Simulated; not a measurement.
**BH₃ (singlet): one geometry, many settings at scale of all distances = 1.000**

Aim: run BH₃ (singlet) at one geometry under a spread of methods and options, and see what each costs and gives.

Method: the settings change from run to run; program: unnamed code, Gaussian basis.

14 further runs of the same task are left out: 4 for a known fault of the program, 8 that didn't finish, 2 set aside as unsound or not needed.

## 1. What is computed

The geometry derives from a PBE0/def2-TZVP stationary point (not a proven minimum). All distances are scaled together.

4 atoms, charge 0, spin multiplicity 1.

Atoms are counted from 1 here; the program's logs count them from 0.

Bond lengths: B1–H2 1.193 Å, B1–H3 1.193 Å, B1–H4 1.193 Å. Angles: H2–B1–H3 120.0°, H2–B1–H4 120.0°, H3–B1–H4 120.0°.

## 2. CCSD(T) on UHF/6-31++G**

The input, in.yaml:

```yaml
crystal:
  periodic: [false, false, false]
  atoms:
    - {symbol: B, position_ang: [0.000000, 0.000000, 0.000000]}
    - {symbol: H, position_ang: [1.193377, 0.014556, -0.000258]}
    - {symbol: H, position_ang: [-0.609294, 1.026213, -0.002837]}
    - {symbol: H, position_ang: [-0.584082, -1.040768, 0.003095]}
basis:
  gaussian: {orbitals: "6-31++G**"}
magnetization: {spin_polarized: true, initial_magnetization: 0}
correlation: {method: ccsd_t, electrons: valence, diis_vectors: 12}
output: {forces: true}
```

On the command line:

```sh
> dft run in.yaml --threads 1 --pin off --events-out ev --progress --plain --max-ram 2393MiB
```

The program printed, shortened:

```text
Functional definition: HF
  name "HF"
  cite "Fock, Z. Phys. 61, 126 (1930) doi:10.1007/BF01340294"
  parent pbe
[...]
340 factors; integrals over basis functions are off by at most 1.4e-3 eV
[...]
mean field -718.20381968 eV, -26.3935035572 hartree, gradient 1.7e-6 eV, S^2 0.000000; 0 other end points of the search recorded, 0 dependent functions left out
1 core orbitals not correlated: weight in the atoms' cores, before any rotation towards them, 1.000 or more for the frozen orbitals, at most 0.000 for the correlated occupied ones
reference -718.20381968 eV, -26.3935035572 hartree; 3, 3 occupied and 33, 33 virtual orbitals, 340 factors
second order -2.54979395 eV of doubles, -0.00000000 eV of singles
cycle   1  -2.98108375 eV  change   -4.3e-1 eV  update   4.0e-2
[...]
cycle   9  -3.12131029 eV  change    7.3e-7 eV  update   5.8e-7
perturbative correction -0.04439598 eV, -0.0016315220 hartree
[...]
Total energy: -721.36952594 eV, -26.5098411165 hartree
Atom 0 at     0.000000     0.000000     0.000000 Å, force     0.000010     0.000000    -0.000000 eV/Å
Atom 1 at     1.193377     0.014556    -0.000258 Å, force    -0.142137    -0.001734     0.000031 eV/Å
Atom 2 at    -0.609294     1.026213    -0.002837 Å, force     0.072565    -0.122222     0.000338 eV/Å
Atom 3 at    -0.584082    -1.040768     0.003095 Å, force     0.069562     0.123956    -0.000369 eV/Å
Dipole moment:    -0.000000    -0.000000     0.000000 e Å
```

Wall time 0.81 s (1 thread of Arm Neoverse V2, shared host).

From the report: ⟨S²⟩ of the determinant 0.000 (pure singlet: 0.00); correlation -3.1657 eV; T1 0.006; largest double amplitude 0.03.

## 3. MP2 on UHF/aug-cc-pVDZ

Changes to in.yaml since step 2:

```diff
@@ -8,5 +8,5 @@
 basis:
-  gaussian: {orbitals: "6-31++G**"}
+  gaussian: {orbitals: aug-cc-pVDZ}
 magnetization: {spin_polarized: true, initial_magnetization: 0}
-correlation: {method: ccsd_t, electrons: valence, diis_vectors: 12}
-output: {forces: true}
+correlation: {method: mp2, electrons: all}
+scf: {lower_state_search: off}
```

Same command.

The program printed:

```text
Functional definition: HF
  name "HF"
  cite "Fock, Z. Phys. 61, 126 (1930) doi:10.1007/BF01340294"
  parent pbe
  exchange = exact_x
  correlation = 0
these checks for a lower state are left out or cut short: stability, starts, cluster_reference, orbital_swaps, neighbouring_geometries, increment
479 factors; integrals over basis functions are off by at most 9.4e-4 eV
mean field evaluation 1: about -717.7435 eV, gradient 6.8e0 eV
mean field evaluation 2: about -717.7412 eV, gradient 6.8e0 eV
mean field evaluation 4: about -718.1439 eV, gradient 1.2e-1 eV
mean field evaluation 8: about -718.1440 eV, gradient 8.5e-6 eV
mean field -718.14401265 eV, -26.3913056894 hartree, gradient 8.5e-6 eV, S^2 0.000000; 0 other end points of the search recorded, 0 dependent functions left out
reference -718.14401265 eV, -26.3913056894 hartree; 4, 4 occupied and 46, 46 virtual orbitals, 479 factors
second order -2.65375656 eV of doubles, -0.00000000 eV of singles
Total energy: -720.79776921 eV, -26.4888294441 hartree
Checks for a lower state left out: stability, starts, cluster_reference, orbital_swaps, neighbouring_geometries, increment
```

Wall time 0.12 s (1 thread of Arm Neoverse V2, shared host).

From the report: ⟨S²⟩ of the determinant 0.000 (pure singlet: 0.00).

## 4. CISD/6-31++G**

Changes to in.yaml since step 3:

```diff
@@ -8,5 +8,3 @@
 basis:
-  gaussian: {orbitals: aug-cc-pVDZ}
-magnetization: {spin_polarized: true, initial_magnetization: 0}
-correlation: {method: mp2, electrons: all}
-scf: {lower_state_search: off}
+  gaussian: {orbitals: "6-31++G**"}
+correlation: {active_space: {ras: {orbitals: [3, 0, 33], electrons: 6, max_holes: 2, max_particles: 2}, fixed_orbitals: true}}
```

Launched as before.

The program printed:

```text
Functional definition: HF
  name "HF"
  cite "Fock, Z. Phys. 61, 126 (1930) doi:10.1007/BF01340294"
  parent pbe
  exchange = exact_x
  correlation = 0
340 factors; integrals over basis functions are off by at most 1.4e-3 eV
mean field evaluation 1: about -717.7956 eV, gradient 1.0e1 eV
mean field evaluation 2: about -717.7949 eV, gradient 1.0e1 eV
mean field evaluation 4: about -718.2036 eV, gradient 2.3e-1 eV
mean field evaluation 8: about -718.2038 eV, gradient 2.1e-5 eV
mean field -718.20381968 eV, -26.3935035572 hartree, gradient 2.1e-6 eV, S^2 0.000000; 0 other end points of the search recorded, 0 dependent functions left out
reference -718.20381968 eV, -26.3935035572 hartree; 4, 4 occupied and 33, 33 virtual orbitals, 340 factors
state -721.24113007 eV, -26.5051226551 hartree
Total energy: -721.24113007 eV, -26.5051226551 hartree
```

It took 0.48 s on 1 thread of Arm Neoverse V2, shared host.

From the report: 4,184 determinants.

## 5. HF/def2-SVP

Changes to in.yaml since step 4:

```diff
@@ -8,3 +8,6 @@
 basis:
-  gaussian: {orbitals: "6-31++G**"}
-correlation: {active_space: {ras: {orbitals: [3, 0, 33], electrons: 6, max_holes: 2, max_particles: 2}, fixed_orbitals: true}}
+  gaussian: {orbitals: def2-SVP}
+magnetization: {spin_polarized: true, initial_magnetization: 0}
+hamiltonian: {xc: hf}
+scf: {lower_state_search: full}
+output: {orbitals: {seedname: orbitals}}
```

Launched as before.

The program printed:

```text
Functional definition: HF
  name "HF"
  cite "Fock, Z. Phys. 61, 126 (1930) doi:10.1007/BF01340294"
  parent pbe
  exchange = exact_x
  correlation = 0
300 factors; integrals over basis functions are off by at most 1.4e-3 eV
mean field evaluation 1: about -717.1945 eV, gradient 6.6e0 eV
mean field evaluation 2: about -717.1946 eV, gradient 6.6e0 eV
mean field evaluation 4: about -717.5763 eV, gradient 1.1e-1 eV
mean field evaluation 8: about -717.5763 eV, gradient 1.1e-4 eV
mean field -717.57634527 eV, -26.3704442981 hartree, gradient 1.6e-5 eV, S^2 0.000000; 0 other end points of the search recorded, 0 dependent functions left out
reference -717.57634527 eV, -26.3704442981 hartree; 4, 4 occupied and 25, 25 virtual orbitals, 300 factors
Total energy: -717.57634527 eV, -26.3704442981 hartree
```

Wall time 0.09 s (1 thread of Arm Neoverse V2, shared host).

From the report: ⟨S²⟩ of the determinant 0.000 (pure singlet: 0.00).

## 6. NEVPT4(SD)(2,8)/def2-mTZVP

Changes to in.yaml since step 5:

```diff
@@ -8,6 +8,3 @@
 basis:
-  gaussian: {orbitals: def2-SVP}
-magnetization: {spin_polarized: true, initial_magnetization: 0}
-hamiltonian: {xc: hf}
-scf: {lower_state_search: full}
-output: {orbitals: {seedname: orbitals}}
+  gaussian: {orbitals: def2-mTZVP}
+correlation: {method: fic_nevpt4_sd, electrons: outside_noble_gas, active_space: {window: {electrons: 2, orbitals: 8}}}
```

Same command.

The program printed:

```text
Functional definition: HF
  name "HF"
  cite "Fock, Z. Phys. 61, 126 (1930) doi:10.1007/BF01340294"
  parent pbe
  exchange = exact_x
  correlation = 0
284 factors; integrals over basis functions are off by at most 1.1e-3 eV
mean field evaluation 1: about -717.8479 eV, gradient 9.5e0 eV
mean field evaluation 2: about -717.8442 eV, gradient 9.5e0 eV
mean field evaluation 4: about -718.2484 eV, gradient 1.5e-1 eV
mean field evaluation 8: about -718.2484 eV, gradient 9.8e-6 eV
mean field -718.24844593 eV, -26.3951435416 hartree, gradient 9.8e-6 eV, S^2 0.000000; 0 other end points of the search recorded, 0 dependent functions left out
reference -718.24844593 eV, -26.3951435416 hartree; 4, 4 occupied and 24, 24 virtual orbitals, 284 factors
state -718.89219229 eV, -26.4188007842 hartree
state -718.89219229 eV, -26.4188007842 hartree; corrected -720.75153778 eV, -26.4871304704 hartree
WARN: 2 active orbitals are nearly empty or full. The corrections depend on them more than the energy does, and are more stable in an active space without them
Total energy: -720.75153778 eV, -26.4871304704 hartree
```

Run time: 2 s. Hardware: 1 thread of Arm Neoverse V2, shared host.

From the report: 38 determinants; active occupations 1.98, 0.01, 0.00, 0.00, 0.00, 0.00, 0.00, 0.00. The report marks this result as in doubt.

## 7. CCSD on RHF/cc-pVTZ-DK

Changes to in.yaml since step 6:

```diff
@@ -8,3 +8,5 @@
 basis:
-  gaussian: {orbitals: def2-mTZVP}
-correlation: {method: fic_nevpt4_sd, electrons: outside_noble_gas, active_space: {window: {electrons: 2, orbitals: 8}}}
+  gaussian: {orbitals: cc-pVTZ-DK}
+magnetization: {spin_polarized: false}
+correlation: {method: ccsd, electrons: valence}
+scf: {omitted_lower_state_checks: [cluster_reference]}
```

The command is unchanged.

The program printed, shortened:

```text
Functional definition: HF
  name "HF"
  cite "Fock, Z. Phys. 61, 126 (1930) doi:10.1007/BF01340294"
  parent pbe
[...]
397 factors; integrals over basis functions are off by at most 1.4e-3 eV
[...]
mean field -718.56333468 eV, -26.4067154898 hartree, gradient 1.4e-6 eV, S^2 0.000000; 0 other end points of the search recorded, 0 dependent functions left out
1 core orbitals not correlated: weight in the atoms' cores, before any rotation towards them, 1.000 or more for the frozen orbitals, at most 0.000 for the correlated occupied ones
reference -718.56333468 eV, -26.4067154898 hartree; 3, 3 occupied and 68, 68 virtual orbitals, 397 factors
second order -3.08462477 eV of doubles, -0.00000000 eV of singles
cycle   1  -3.52216455 eV  change   -4.4e-1 eV  update   4.2e-2
[...]
cycle   8  -3.67614129 eV  change    4.6e-7 eV  update   2.9e-6
Total energy: -722.23947597 eV, -26.5418111904 hartree
Relativity: scalar
Checks for a lower state left out: cluster_reference
```

It took 0.39 s on 1 thread of Arm Neoverse V2, shared host.

From the report: correlation -3.6761 eV; T1 0.006; largest double amplitude 0.04.

## 8. CCSD on UHF/STO-3G

Changes to in.yaml since step 7:

```diff
@@ -8,5 +8,5 @@
 basis:
-  gaussian: {orbitals: cc-pVTZ-DK}
-magnetization: {spin_polarized: false}
-correlation: {method: ccsd, electrons: valence}
-scf: {omitted_lower_state_checks: [cluster_reference]}
+  gaussian: {orbitals: STO-3G}
+magnetization: {spin_polarized: true, initial_magnetization: 0}
+correlation: {method: ccsd, electrons: outside_noble_gas}
+output: {forces: true}
```

The command is unchanged.

The program printed, shortened:

```text
Functional definition: HF
  name "HF"
  cite "Fock, Z. Phys. 61, 126 (1930) doi:10.1007/BF01340294"
  parent pbe
[...]
100 factors; integrals over basis functions are off by at most 9.0e-6 eV
[...]
mean field -709.36242704 eV, -26.0685883707 hartree, gradient 5.1e-7 eV, S^2 0.000000; 1 other end points of the search recorded, 0 dependent functions left out
1 core orbitals not correlated: weight in the atoms' cores, before any rotation towards them, 1.000 or more for the frozen orbitals, at most 0.000 for the correlated occupied ones
reference -709.36242704 eV, -26.0685883707 hartree; 3, 3 occupied and 4, 4 virtual orbitals, 100 factors
second order -0.98725758 eV of doubles, -0.00000000 eV of singles
cycle   1  -1.28697539 eV  change   -3.0e-1 eV  update   3.9e-2
[...]
cycle   7  -1.43786563 eV  change    5.0e-6 eV  update   1.8e-6
[...]
Total energy: -710.80029268 eV, -26.1214289581 hartree
Atom 0 at     0.000000     0.000000     0.000000 Å, force     0.000013     0.000000    -0.000000 eV/Å
Atom 1 at     1.193377     0.014556    -0.000258 Å, force    -0.305980    -0.003732     0.000066 eV/Å
Atom 2 at    -0.609294     1.026213    -0.002837 Å, force     0.156215    -0.263113     0.000727 eV/Å
Atom 3 at    -0.584082    -1.040768     0.003095 Å, force     0.149751     0.266844    -0.000794 eV/Å
Dipole moment:    -0.000000    -0.000000     0.000000 e Å
```

It took 0.12 s on 1 thread of Arm Neoverse V2, shared host.

From the report: ⟨S²⟩ of the determinant 0.000 (pure singlet: 0.00); correlation -1.4379 eV; T1 0.002; largest double amplitude 0.06.

## 9. CCSD on UHF/def2-SVPD

Changes to in.yaml since step 8:

```diff
@@ -8,5 +8,6 @@
 basis:
-  gaussian: {orbitals: STO-3G}
+  gaussian: {orbitals: def2-SVPD}
 magnetization: {spin_polarized: true, initial_magnetization: 0}
-correlation: {method: ccsd, electrons: outside_noble_gas}
+correlation: {method: ccsd, electrons: valence}
+accuracy: high
 output: {forces: true}
```

Launched as before.

The program printed, shortened:

```text
Functional definition: HF
  name "HF"
  cite "Fock, Z. Phys. 61, 126 (1930) doi:10.1007/BF01340294"
  parent pbe
[...]
874 factors; integrals over basis functions are off by at most 3.2e-9 eV
[...]
mean field -717.58811961 eV, -26.3708769971 hartree, gradient 3.7e-8 eV, S^2 0.000000; 0 other end points of the search recorded, 0 dependent functions left out
1 core orbitals not correlated: weight in the atoms' cores, before any rotation towards them, 1.000 or more for the frozen orbitals, at most 0.000 for the correlated occupied ones
reference -717.58811961 eV, -26.3708769971 hartree; 3, 3 occupied and 40, 40 virtual orbitals, 874 factors
second order -2.61388651 eV of doubles, -0.00000000 eV of singles
cycle   1  -3.09911096 eV  change   -4.9e-1 eV  update   4.3e-2
[...]
cycle  18  -3.25836267 eV  change   2.5e-11 eV  update  3.4e-10
[...]
Total energy: -720.84648229 eV, -26.4906196168 hartree
Atom 0 at     0.000000     0.000000     0.000000 Å, force     0.000010     0.000000    -0.000000 eV/Å
Atom 1 at     1.193377     0.014556    -0.000258 Å, force     0.213448     0.002603    -0.000046 eV/Å
Atom 2 at    -0.609294     1.026213    -0.002837 Å, force    -0.108984     0.183554    -0.000507 eV/Å
Atom 3 at    -0.584082    -1.040768     0.003095 Å, force    -0.104474    -0.186158     0.000554 eV/Å
Dipole moment:    -0.000000    -0.000000     0.000000 e Å
```

Wall time 3 s (1 thread of Arm Neoverse V2, shared host).

From the report: ⟨S²⟩ of the determinant 0.000 (pure singlet: 0.00); correlation -3.2584 eV; T1 0.005; largest double amplitude 0.05.

## 10. CCSDT(Q) on RHF/cc-pVDZ

Changes to in.yaml since step 9:

```diff
@@ -8,6 +8,7 @@
 basis:
-  gaussian: {orbitals: def2-SVPD}
-magnetization: {spin_polarized: true, initial_magnetization: 0}
-correlation: {method: ccsd, electrons: valence}
+  gaussian: {orbitals: cc-pVDZ}
+magnetization: {spin_polarized: false}
+correlation: {method: ccsdt_q, electrons: valence}
 accuracy: high
+scf: {omitted_lower_state_checks: [cluster_reference]}
 output: {forces: true}
```

Same command.

The program printed, shortened:

```text
Functional definition: HF
  name "HF"
  cite "Fock, Z. Phys. 61, 126 (1930) doi:10.1007/BF01340294"
  parent pbe
[...]
609 factors; integrals over basis functions are off by at most 3.3e-9 eV
[...]
mean field -718.12951379 eV, -26.3907728661 hartree, gradient 3.4e-8 eV, S^2 0.000000; 0 other end points of the search recorded, 0 dependent functions left out
1 core orbitals not correlated: weight in the atoms' cores, before any rotation towards them, 1.000 or more for the frozen orbitals, at most 0.000 for the correlated occupied ones
reference -718.12951379 eV, -26.3907728661 hartree; 3, 3 occupied and 25, 25 virtual orbitals, 609 factors
second order -2.50540283 eV of doubles, -0.00000000 eV of singles
cycle   1  -2.99813972 eV  change   -4.9e-1 eV  update   4.6e-2
[...]
cycle  17  -3.21068654 eV  change  -1.4e-10 eV  update  2.9e-10
perturbative correction -0.00093928 eV, -0.0000345177 hartree
[...]
Total energy: -721.34113960 eV, -26.5087979379 hartree
Atom 0 at     0.000000     0.000000     0.000000 Å, force     0.000010     0.000000    -0.000000 eV/Å
Atom 1 at     1.193377     0.014556    -0.000258 Å, force     0.386288     0.004712    -0.000084 eV/Å
Atom 2 at    -0.609294     1.026213    -0.002837 Å, force    -0.197230     0.332184    -0.000918 eV/Å
Atom 3 at    -0.584082    -1.040768     0.003095 Å, force    -0.189069    -0.336895     0.001002 eV/Å
Dipole moment:    -0.000000    -0.000000     0.000000 e Å
Checks for a lower state left out: cluster_reference
```

It took 4.7 s on 1 thread of Arm Neoverse V2, shared host.

From the report: correlation -3.2116 eV; T1 0.005; largest double amplitude 0.05.

## 11. The runs in one table

Where basis and cores are those of an earlier FCI/cc-pVDZ run (-721.3413 eV), and the state is the same kind, the miss against it is given. † marks a result that the program doubts.

| level | correlated | functions | energy (eV) | from FCI (meV) | time |
| --- | --- | --- | --- | --- | --- |
| CCSD(T) on UHF/6-31++G** | valence | 37 | -721.3695 |  | 0.81 s |
| MP2 on UHF/aug-cc-pVDZ | all | 50 | -720.7978 |  | 0.12 s |
| CISD/6-31++G** | outside noble gas | 37 | -721.2411 |  | 0.48 s |
| HF/def2-SVP |  | 29 | -717.5763 |  | 0.09 s |
| NEVPT4(SD)(2,8)/def2-mTZVP † | outside noble gas | 28 | -720.7515 |  | 2 s |
| CCSD on RHF/cc-pVTZ-DK | valence | 72 | -722.2395 |  | 0.39 s |
| CCSD on UHF/STO-3G | outside noble gas | 8 | -710.8003 |  | 0.12 s |
| CCSD on UHF/def2-SVPD | valence | 44 | -720.8465 |  | 3 s |
| CCSDT(Q) on RHF/cc-pVDZ | valence | 29 | -721.3411 | 0.2 | 4.7 s |

## 12. What came out

| quantity | value |
| --- | --- |
| runs | 9 |
| quickest | HF/def2-SVP, 0.09 s |
| slowest | CCSDT(Q) on RHF/cc-pVDZ, 4.7 s |

What this shows: Total energies in different bases, with other cores or another treatment of relativity can't be set against each other. CCSDT(Q) on RHF/cc-pVDZ took 52 times as long as HF/def2-SVP; the jobs differ in more than the method.
